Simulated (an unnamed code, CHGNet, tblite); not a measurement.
# Elastic constant C33 of 2H WS2: levels of theory against measurement

Reference value: 60 ± 5 GPa (measured, temperature not stated, not corrected to a static lattice; as tabulated in Björkman et al. (2012), arXiv:1206.3542).

```
level (code)            value (GPa)  cell (Å³/atom)  difference (%)
----------------------  -----------  --------------  --------------
GFN1-xTB (tblite)              76.4           17.30             +27
CHGNet-r²SCAN (CHGNet)         10.6           19.66             -82
LDA (unnamed code)                   51.1           17.16           -14.8
PBEsol (unnamed code)                19.3           18.13             -68
r²SCAN (unnamed code)                19.2           19.10             -68
```

The reference's temperature isn't stated, so close values are not ranked against it. Off by more than 25 % (a bound picked here): GFN1-xTB (+27 %), CHGNet-r²SCAN (-82 %), PBEsol (-68 %), r²SCAN (-68 %). C33 probes the weak binding between the layers. PBEsol and r²SCAN were run without a dispersion term and bind the layers too weakly, so they come out far too soft. LDA has no dispersion term either; its closer value rests on a cancellation of errors.

The measured value isn't corrected to a static lattice, so vibrations enter the comparison. A static lattice is as a rule stiffer than a warm one, by over a tenth in soft solids.  Density-functional levels without +SOC have no spin–orbit coupling. GFN1-xTB: the method was fitted mainly to molecules. GFN1-xTB: the run uses a supercell at the zone centre in place of a k mesh. LDA, PBEsol, r²SCAN: the cell comes from a level without a dispersion term, which matters for the spacing of layers, chains or molecules. Each level is taken at its own relaxed cell. Cutoffs differ between the levels. The unnamed code's density-functional and Hartree–Fock values are scalar-relativistic unless marked +SOC, with PAW data made under PBE.

Machine-learned potentials (CHGNet-r²SCAN) are trained on DFT data, which may include these solids.

Differences are worked out from the printed values.

The unnamed code is an electronic-structure program.
